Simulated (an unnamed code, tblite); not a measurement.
# The cluster Cr₂O₂: spin-state energies by level, part 2 of 3

Aim: set other spin states of the cluster Cr₂O₂ against its singlet, on many levels of theory.

unnamed code, Gaussian basis; as each input shows. Earlier steps stand in the parts before.

### Step 14. Triplet, HF/STO-3G

The input, in.yaml:

```yaml
crystal:
  periodic: [false, false, false]
  atoms:
    - {symbol: Cr, position_ang: [0.254475, -0.753567, -0.722493]}
    - {symbol: Cr, position_ang: [-1.134368, 1.532856, 1.319385]}
    - {symbol: O, position_ang: [-0.923603, 0.254323, 0.039064]}
    - {symbol: O, position_ang: [1.803505, -1.033612, -0.635956]}
basis:
  gaussian: {orbitals: STO-3G}
magnetization: {spin_polarized: true, initial_magnetization: 2}
hamiltonian: {xc: hf}
scf: {omitted_lower_state_checks: [starts]}
output: {orbitals: {seedname: orbitals}}
```

Command:

```console
> dft run in.yaml --threads 4 --pin off --events-out ev --progress --plain --max-ram 3916MiB
```

Output (excerpt; [...] marks lines left out):

```text
Functional definition: HF
  name "HF"
  cite "Fock, Z. Phys. 61, 126 (1930) doi:10.1007/BF01340294"
  parent pbe
[...]
638 factors; integrals over basis functions are off by at most 6.2e-4 eV
[...]
a density is far from that of the atoms, so the factors are made again for it
693 factors; integrals over basis functions are off by at most 4.3e-5 eV
[...]
mean field -60202.86392462 eV, -2212.4144422629 hartree, gradient 4.9e-6 eV, S^2 4.076363; 0 other end points of the search recorded, 0 dependent functions left out
reference -60202.86392462 eV, -2212.4144422629 hartree; 33, 31 occupied and 13, 15 virtual orbitals, 693 factors
Total energy: -60202.86392462 eV, -2212.4144422629 hartree
Checks for a lower state left out: starts
```

Wall time 2.6 s (4 threads of Arm Neoverse V2, shared host).

Report: HOMO -4.31 eV, LUMO 6.57 eV (over both spins); ⟨S²⟩ 4.076 (pure: 2.00). Doubts: spin contamination.

### Step 15. Triplet, MP2/def2-TZVP

Edit in.yaml of step 14 so:

```diff
@@ -8,5 +8,5 @@
 basis:
-  gaussian: {orbitals: STO-3G}
+  gaussian: {orbitals: def2-TZVP, initial_orbitals: start.molden}
 magnetization: {spin_polarized: true, initial_magnetization: 2}
-hamiltonian: {xc: hf}
+correlation: {method: mp2}
 scf: {omitted_lower_state_checks: [starts]}
```

Launched as before.

Output (excerpt; [...] marks lines left out):

```text
Functional definition: HF
  name "HF"
  cite "Fock, Z. Phys. 61, 126 (1930) doi:10.1007/BF01340294"
  parent pbe
[...]
1261 factors; integrals over basis functions are off by at most 5.6e-4 eV
[...]
mean field -60856.71859116 eV, -2236.4431580596 hartree, gradient 2.8e-6 eV, S^2 5.788782; 0 other end points of the search recorded, 0 dependent functions left out
12 core orbitals not correlated: weight in the atoms' cores, before any rotation towards them, 1.000 or more for the frozen orbitals, at most 0.000 for the correlated occupied ones
reference -60856.71859116 eV, -2236.4431580596 hartree; 21, 19 occupied and 119, 121 virtual orbitals, 1261 factors
second order -31.50384305 eV of doubles, -0.00000000 eV of singles
Total energy: -60888.22243420 eV, -2237.6009029375 hartree
Checks for a lower state left out: starts
```

It took 3.6 s on 4 threads of Arm Neoverse V2, shared host.

Hartree-Fock HOMO -7.09 eV, LUMO 0.67 eV (over both spins); ⟨S²⟩ 5.789 (pure: 2.00). Doubts: spin contamination.

### Step 16. Triplet, RPA/def2-TZVP

Edit in.yaml of step 15 so:

```diff
@@ -10,4 +10,4 @@
 magnetization: {spin_polarized: true, initial_magnetization: 2}
-correlation: {method: mp2}
+hamiltonian: {xc: pbe}
+correlation: {method: rpa}
 scf: {omitted_lower_state_checks: [starts]}
-output: {orbitals: {seedname: orbitals}}
```

Same command.

Output (excerpt; [...] marks lines left out):

```text
Functional definition: PBE
  name "PBE"
  cite "Perdew, Burke & Ernzerhof, Phys. Rev. Lett. 77, 3865 (1996) doi:10.1103/PhysRevLett.77.3865"
  parent pbe
[...]
1261 factors; integrals over basis functions are off by at most 5.6e-4 eV
[...]
mean field -60924.00100404 eV, -2238.9157411276 hartree, gradient 9.8e-7 eV, S^2 4.983280; 0 other end points of the search recorded, 0 dependent functions left out
12 core orbitals not correlated: weight in the atoms' cores, before any rotation towards them, 1.000 or more for the frozen orbitals, at most 0.000 for the correlated occupied ones
reference -60851.40528822 eV, -2236.2478977783 hartree; 21, 19 occupied and 119, 121 virtual orbitals, 1261 factors
Total energy: -60903.91913733 eV, -2238.1777461377 hartree
Checks for a lower state left out: starts
```

Wall time 4 s (4 threads of Arm Neoverse V2, shared host).

⟨S²⟩ 4.983 (pure: 2.00). Doubts: spin contamination.

### Step 17. Triplet less singlet

The singlet's energies are those of its earlier runs, whose logs aren't repeated here.

```tsv
level	triplet less singlet (kcal/mol)	time
GFN1-xTB	-108.6	–
GFN2-xTB	-94.2	–
HF/STO-3G†	-205.0	3.1 s
HF/def2-TZVP†	-317.7	
LDA/def2-TZVP†	-7.1	1.9 s
PBE-D4/def2-TZVP†	-33.8	3.9 s
revPBE-D4/def2-TZVP†	-41.4	3.6 s
r2SCAN-D4/def2-TZVP†	-71.6	8.4 s
r2SCANh-D4/def2-TZVP†	-99.0	10 s
PBE0-D4/def2-TZVP†	-111.9	5.7 s
BHLYP-D4/def2-TZVP†	-175.6	17 s
CAM-B3LYP-D4/def2-TZVP†	-113.3	12 s
RPA/def2-TZVP†	-49.7	10 s
MP2/def2-TZVP†	-86.8	16 s
```

Times add the two runs. † marks a level with a doubtful state (flagged, unstable, out of aufbau order, or strongly spin-contaminated); such levels are left out of the summary. Tight binding without a spin term can't rank spin states.

### Step 18. Relaxing the quintet

The input, in.yaml:

```yaml
crystal:
  periodic: [false, false, false]
  atoms:
    - {symbol: Cr, position_ang: [0.264771, -0.105702, -0.552416]}
    - {symbol: Cr, position_ang: [-0.348671, 0.976545, 0.714954]}
    - {symbol: O, position_ang: [-1.530576, -0.040143, 0.051877]}
    - {symbol: O, position_ang: [1.614486, -0.830700, -0.214415]}
basis:
  gaussian: {orbitals: def2-SVP}
magnetization: {spin_polarized: true, initial_magnetization: 4}
hamiltonian: {xc: pbe0, dispersion: d4}
scf: {omitted_lower_state_checks: [starts]}
output: {orbitals: {seedname: orbitals}}
relax: {f_tol: 0.02, max_steps: 100}
```

Same command.

Output (excerpt; [...] marks lines left out):

```text
Functional definition: PBE0
  name "PBE0"
  cite "Adamo & Barone, J. Chem. Phys. 110, 6158 (1999) doi:10.1063/1.478522"
  cite "Perdew, Burke & Ernzerhof, Phys. Rev. Lett. 77, 3865 (1996) doi:10.1103/PhysRevLett.77.3865"
  parent pbe
[...]
1114 factors; integrals over basis functions are off by at most 1.8e-4 eV
[...]
Atom 0 at     0.221546    -0.750251    -0.760566 Å, force     0.004184    -0.001422    -0.000432 eV/Å
Atom 1 at    -0.997732     1.470190     1.321859 Å, force     0.000334    -0.002953    -0.003199 eV/Å
Atom 2 at    -0.973432     0.239829    -0.026975 Å, force    -0.004127     0.004976     0.004359 eV/Å
Atom 3 at     1.749627    -0.959768    -0.534318 Å, force    -0.000392    -0.000601    -0.000728 eV/Å
Dipole moment:    -0.608485     0.598545     0.477675 e Å
Checks for a lower state left out: starts
```

It took 2.2 min on 4 threads of Arm Neoverse V2, shared host.

Relaxation path: (the energy doesn't fall at every step)

```tsv
step	energy from step 1 (eV)	largest force component (eV/Å)
1	0.0000	7.4978
2	-1.4003	4.6759
3	-2.7843	1.6544
4	-3.1903	2.1810
5	-3.3061	1.1342
6	-3.3572	0.2799
7	-3.3757	0.5336
8	-3.3898	0.6601
9	-3.4175	0.2114
10	-3.4207	0.1862
11	-3.4241	0.1757
12	-3.4256	0.1732
13	-3.4215	0.3895
14	-3.4284	0.0632
15	-3.4307	0.0989
16	-3.4311	0.0050
```

Close pairs (by a distance rule), those that changed most:

```tsv
bond	before (Å)	after (Å)	change (Å)
Cr1–Cr2	1.776	3.279	+1.503
Cr1–O3	1.895	1.717	-0.179
Cr2–O3	1.694	1.826	+0.132
Cr1–O4	1.569	1.559	-0.010
```

### Step 19. Quintet, first pass, PBE0-D4/def2-SVP

The input, in.yaml:

```yaml
crystal:
  periodic: [false, false, false]
  atoms:
    - {symbol: Cr, position_ang: [0.221546, -0.750251, -0.760566]}
    - {symbol: Cr, position_ang: [-0.997732, 1.470190, 1.321859]}
    - {symbol: O, position_ang: [-0.973432, 0.239829, -0.026975]}
    - {symbol: O, position_ang: [1.749627, -0.959768, -0.534318]}
basis:
  gaussian: {orbitals: def2-SVP, initial_orbitals: start.molden}
magnetization: {spin_polarized: true, initial_magnetization: 4}
hamiltonian: {xc: pbe0, dispersion: d4}
output: {orbitals: {seedname: orbitals}}
```

Same command.

Output (excerpt; [...] marks lines left out):

```text
Functional definition: PBE0
  name "PBE0"
  cite "Adamo & Barone, J. Chem. Phys. 110, 6158 (1999) doi:10.1063/1.478522"
  cite "Perdew, Burke & Ernzerhof, Phys. Rev. Lett. 77, 3865 (1996) doi:10.1103/PhysRevLett.77.3865"
  parent pbe
[...]
967 factors; integrals over basis functions are off by at most 1.2e-3 eV
[...]
mean field -60909.94232590 eV, -2238.3990942352 hartree, gradient 3.4e-6 eV, S^2 7.956918; 14 other end points of the search recorded, 0 dependent functions left out
reference -60909.94237422 eV, -2238.3990960106 hartree; 34, 30 occupied and 56, 60 virtual orbitals, 967 factors
Total energy: -60910.05902307 eV, -2238.4033827769 hartree
```

Run time: 30 s. Hardware: 4 threads of Arm Neoverse V2, shared host.

From the report: HOMO -5.09 eV, LUMO -2.13 eV (over both spins); ⟨S²⟩ 7.957 (pure: 6.00); the next solution that the search met lies 0.128 eV higher. Doubts: spin contamination.

### Step 20. Quintet, GFN1-xTB

Tight binding, by tblite at 300 K electronic temperature and without a spin-polarisation term:

```python
tblite.interface.Calculator('GFN1-xTB', numbers, positions, charge=0, uhf=4).singlepoint()
```

Energy -352.4451 eV.

### Step 21. Quintet, GFN2-xTB

Tight binding, by tblite at 300 K electronic temperature and without a spin-polarisation term:

```python
tblite.interface.Calculator('GFN2-xTB', numbers, positions, charge=0, uhf=4).singlepoint()
```

Energy -326.2154 eV.

### Step 22. Quintet, PBE0-D4/def2-TZVP

Edit in.yaml of step 19 so:

```diff
@@ -8,5 +8,6 @@
 basis:
-  gaussian: {orbitals: def2-SVP, initial_orbitals: start.molden}
+  gaussian: {orbitals: def2-TZVP, initial_orbitals: start.molden}
 magnetization: {spin_polarized: true, initial_magnetization: 4}
 hamiltonian: {xc: pbe0, dispersion: d4}
+scf: {omitted_lower_state_checks: [starts]}
 output: {orbitals: {seedname: orbitals}}
```

The command is unchanged.

Output (excerpt; [...] marks lines left out):

```text
Functional definition: PBE0
  name "PBE0"
  cite "Adamo & Barone, J. Chem. Phys. 110, 6158 (1999) doi:10.1063/1.478522"
  cite "Perdew, Burke & Ernzerhof, Phys. Rev. Lett. 77, 3865 (1996) doi:10.1103/PhysRevLett.77.3865"
  parent pbe
[...]
1280 factors; their error is unknown
[...]
mean field -60922.89688271 eV, -2238.8751654169 hartree, gradient 7.1e-6 eV, S^2 7.956574; 0 other end points of the search recorded, 0 dependent functions left out
reference -60922.89692506 eV, -2238.8751669732 hartree; 34, 30 occupied and 118, 122 virtual orbitals, 1280 factors
Total energy: -60923.01357391 eV, -2238.8794537395 hartree
Checks for a lower state left out: starts
```

It took 9 s on 4 threads of Arm Neoverse V2, shared host; peak memory 0.78 GiB.

Report: HOMO -5.34 eV, LUMO -2.38 eV (over both spins); ⟨S²⟩ 7.957 (pure: 6.00). Doubts: spin contamination.

### Step 23. Quintet, PBE-D4/def2-TZVP

Edit in.yaml of step 22 so:

```diff
@@ -10,3 +10,3 @@
 magnetization: {spin_polarized: true, initial_magnetization: 4}
-hamiltonian: {xc: pbe0, dispersion: d4}
+hamiltonian: {xc: pbe, dispersion: d4}
 scf: {omitted_lower_state_checks: [starts]}
```

The command is unchanged.

Output (excerpt; [...] marks lines left out):

```text
Functional definition: PBE
  name "PBE"
  cite "Perdew, Burke & Ernzerhof, Phys. Rev. Lett. 77, 3865 (1996) doi:10.1103/PhysRevLett.77.3865"
  parent pbe
[...]
1160 factors; their error is unknown
[...]
mean field -60923.29257474 eV, -2238.8897068310 hartree, gradient 4.9e-6 eV, S^2 7.861856; 0 other end points of the search recorded, 0 dependent functions left out
reference -60923.29262824 eV, -2238.8897087969 hartree; 34, 30 occupied and 118, 122 virtual orbitals, 1160 factors
Total energy: -60923.42957871 eV, -2238.8947416339 hartree
Checks for a lower state left out: starts
```

It took 5.5 s on 4 threads of Arm Neoverse V2, shared host.

HOMO -4.09 eV, LUMO -3.47 eV (over both spins); ⟨S²⟩ 7.862 (pure: 6.00). Doubts: spin contamination.

### Step 24. Quintet, r2SCAN-D4/def2-TZVP

Edit in.yaml of step 23 so:

```diff
@@ -10,3 +10,3 @@
 magnetization: {spin_polarized: true, initial_magnetization: 4}
-hamiltonian: {xc: pbe, dispersion: d4}
+hamiltonian: {xc: r2scan, dispersion: d4}
 scf: {omitted_lower_state_checks: [starts]}
```

The command is unchanged.

Output (excerpt; [...] marks lines left out):

```text
Functional definition: r2SCAN
  name "r2SCAN"
  cite "Furness, Kaplan, Ning, Perdew & Sun, J. Phys. Chem. Lett. 11, 8208 (2020) doi:10.1021/acs.jpclett.0c02405"
  cite "Furness, Kaplan, Ning, Perdew & Sun, J. Phys. Chem. Lett. 11, 9248 (2020) doi:10.1021/acs.jpclett.0c03077"
  parent r2scan
[...]
1160 factors; their error is unknown
[...]
mean field -60936.52931585 eV, -2239.3761480946 hartree, gradient 7.0e-6 eV, S^2 7.949156; 0 other end points of the search recorded, 0 dependent functions left out
reference -60936.52934936 eV, -2239.3761493260 hartree; 34, 30 occupied and 118, 122 virtual orbitals, 1160 factors
Total energy: -60936.55825365 eV, -2239.3772115389 hartree
Checks for a lower state left out: starts
```

Wall time 14 s (4 threads of Arm Neoverse V2, shared host).

From the report: HOMO -4.37 eV, LUMO -3.35 eV (over both spins); ⟨S²⟩ 7.949 (pure: 6.00). Doubts: spin contamination.

### Step 25. Quintet, r2SCANh-D4/def2-TZVP

Edit in.yaml of step 24 so:

```diff
@@ -10,3 +10,3 @@
 magnetization: {spin_polarized: true, initial_magnetization: 4}
-hamiltonian: {xc: r2scan, dispersion: d4}
+hamiltonian: {xc: {name: r2SCANh}, dispersion: d4}
 scf: {omitted_lower_state_checks: [starts]}
```

The command is unchanged.

Output (excerpt; [...] marks lines left out):

```text
Functional definition: r2SCANh
  name "r2SCANh"
  cite "Bursch, Neugebauer, Ehlert & Grimme, J. Chem. Phys. 156, 134105 (2022) doi:10.1063/5.0086040"
  cite "Furness, Kaplan, Ning, Perdew & Sun, J. Phys. Chem. Lett. 11, 8208 (2020) doi:10.1021/acs.jpclett.0c02405"
  cite "Furness, Kaplan, Ning, Perdew & Sun, J. Phys. Chem. Lett. 11, 9248 (2020) doi:10.1021/acs.jpclett.0c03077"
  parent r2scan
[...]
1184 factors; their error is unknown
[...]
mean field -60935.15804690 eV, -2239.3257548899 hartree, gradient 7.3e-6 eV, S^2 7.965907; 0 other end points of the search recorded, 0 dependent functions left out
reference -60935.15807702 eV, -2239.3257559969 hartree; 34, 30 occupied and 118, 122 virtual orbitals, 1184 factors
Total energy: -60935.19033810 eV, -2239.3269415698 hartree
Checks for a lower state left out: starts
```

It took 16 s on 4 threads of Arm Neoverse V2, shared host; peak memory 0.84 GiB.

Report: HOMO -4.86 eV, LUMO -2.91 eV (over both spins); ⟨S²⟩ 7.966 (pure: 6.00). Doubts: spin contamination.

### Step 26. Quintet, CAM-B3LYP-D4/def2-TZVP

Edit in.yaml of step 25 so:

```diff
@@ -10,3 +10,3 @@
 magnetization: {spin_polarized: true, initial_magnetization: 4}
-hamiltonian: {xc: {name: r2SCANh}, dispersion: d4}
+hamiltonian: {xc: {name: CAM-B3LYP}, dispersion: d4}
 scf: {omitted_lower_state_checks: [starts]}
```

The command is unchanged.

Output (excerpt; [...] marks lines left out):

```text
Functional definition: CAM-B3LYP
  name "CAM-B3LYP"
  cite "Yanai, Tew & Handy, Chem. Phys. Lett. 393, 51 (2004) doi:10.1016/j.cplett.2004.06.011"
  cite "Iikura, Tsuneda, Yanai & Hirao, J. Chem. Phys. 115, 3540 (2001) doi:10.1063/1.1383587"
  cite "Becke, Phys. Rev. A 38, 3098 (1988) doi:10.1103/PhysRevA.38.3098"
  cite "Lee, Yang & Parr, Phys. Rev. B 37, 785 (1988) doi:10.1103/PhysRevB.37.785"
[...]
1274 factors; their error is unknown
260 factors; integrals over basis functions are off by at most 3.3e-5 eV
[...]
mean field -60940.08615266 eV, -2239.5068594364 hartree, gradient 6.7e-6 eV, S^2 7.955208; 0 other end points of the search recorded, 0 dependent functions left out
reference -60940.08626924 eV, -2239.5068637205 hartree; 34, 30 occupied and 118, 122 virtual orbitals, 1274 factors
Total energy: -60940.20861320 eV, -2239.5113597781 hartree
Checks for a lower state left out: starts
```

Run time: 9.5 s. Hardware: 4 threads of Arm Neoverse V2, shared host; peak memory 0.84 GiB.

HOMO -6.76 eV, LUMO -1.67 eV (over both spins); ⟨S²⟩ 7.955 (pure: 6.00). Doubts: spin contamination.

[end of part 2 of 3]
